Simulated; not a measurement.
C₂H₂O₂S, singlet: a pair in one relaxed arrangement.

in.yaml

```yaml
crystal:
  periodic: [false, false, false]
  atoms:
    - {symbol: C, position_ang: [0.076153, -0.054591, -1.596532]}
    - {symbol: O, position_ang: [0.933782, -0.228884, -0.781216]}
    - {symbol: H, position_ang: [-0.965268, 0.188102, -1.305752]}
    - {symbol: H, position_ang: [0.279465, -0.126141, -2.683327]}
    - {symbol: O, position_ang: [1.107421, -0.195108, 2.448166]}
    - {symbol: C, position_ang: [0.024795, 0.044237, 2.144192]}
    - {symbol: S, position_ang: [-1.456349, 0.372384, 1.774370]}
basis:
  gaussian: {orbitals: "def2-TZVPPD.json"}
hamiltonian: {xc: pbe, dispersion: d4}
```

The basis file named in the input lies beside it (Basis Set Exchange, JSON).

Launched with

```bash
dft run in.yaml --threads 4 --pin off --events-out ev --progress --plain --max-ram 9574MiB
```

What the program printed:

```
Functional definition: PBE
  name "PBE"
  cite "Perdew, Burke & Ernzerhof, Phys. Rev. Lett. 77, 3865 (1996) doi:10.1103/PhysRevLett.77.3865"
  parent pbe
  parameter kappa = 0.804
  parameter beta = 0.06672455060314922
  exchange = pbe_x(kappa = kappa, mu = beta*pi^2/3)
  correlation = pbe_c(beta = beta)
1152 factors; their error is unknown
mean field evaluation 1: about -17016.0244 eV, gradient 7.6e1 eV
mean field evaluation 2: about -16910.7172 eV, gradient 2.2e2 eV
mean field evaluation 4: about -17024.3976 eV, gradient 3.8e1 eV
mean field evaluation 8: about -17027.2800 eV, gradient 5.4e-1 eV
mean field evaluation 16: about -17027.2581 eV, gradient 2.5e-4 eV
mean field -17027.25813865 eV, -625.7401951051 hartree, gradient 4.5e-5 eV, S^2 0.000000; 0 other end points of the search recorded, 0 dependent functions left out
reference -17027.25820422 eV, -625.7401975151 hartree; 23, 23 occupied and 216, 216 virtual orbitals, 1152 factors
Total energy: -17027.38015078 eV, -625.7446789682 hartree
```

The lines “mean field evaluation” count trial sets of orbitals through the whole run, from several starts and some on an approximate energy, so they need not fall steadily or lie above the final value.

Hardware: 4 CPU threads of an Intel Xeon Platinum 8259CL, shared host. Wall time about 1.7 s.
